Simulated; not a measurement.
**Bulk modulus B0 of some bcc solids**

Method: RPBE (PAW). References are measured values corrected to a static lattice.

Values in GPa.

| solid | reference | RPBE | error (%) |
|---|---|---|---|
| bcc V | 161 | 172 | +6.8 |
| bcc Cs | 2.11 (2.11–2.35) | 1.65 | -22 |
| bcc Fe | 174 | 160 | -8.0 |
| bcc W | 312 (300–328) | 293 | -6.1 |
| bcc Na | 7.9 | 7.03 | -11.0 |
| bcc K | 3.75 | 3.11 | -17.1 |
| bcc Ta | 198 | 186 | -6.1 |

Over these 7 solids the mean error is -9.0 %, the mean absolute error 11.0 % (median 8.0 %), and the worst case bcc Cs at -22 %; the value is too low in 6 of 7 cases.

All these references are brought to a static lattice.

Spin–orbit coupling is left out, also for the solids with elements from indium on (bcc Cs, bcc W, bcc Ta); its size isn't shown.

Brackets give the range of the sources taken for a reference, where it is wide; it can hold other temperatures.

Differences are worked out from the printed values.

Each level is taken at its own relaxed cell. For bcc Cs the RPBE cell is over a tenth larger in volume than the published one: RPBE tends to make soft alkali metals too large, which goes with too low a bulk modulus. The program's density-functional and Hartree–Fock values are scalar-relativistic unless marked +SOC, with PAW data made under PBE.

The program's runs of these crystals have no spin polarisation, but for bcc Fe.

Density-functional runs with spin start from parallel moments for bcc Fe. Its bulk modulus is less sure than the others: a fit of the pressures in place of the energies gives 156 GPa.

Not in this set, of the bcc solids with a reference value in our tables and a result at some level: 4 for no value at RPBE (not run, a failed fit, an unstable or unbound cell, or a value held back for tests); 2 for sources at odds. These can be a level's best or worst cases. Solids without a released value at any level aren't counted. Layered and molecular crystals are counted apart. The metals Ce to Yb are counted apart.

References as tabulated in Levämäki et al. (2014), arXiv:1402.3671; doi:10.1021/acs.jctc.3c00612; Mejia-Rodriguez and Trickey (2018), arXiv:1807.09216.
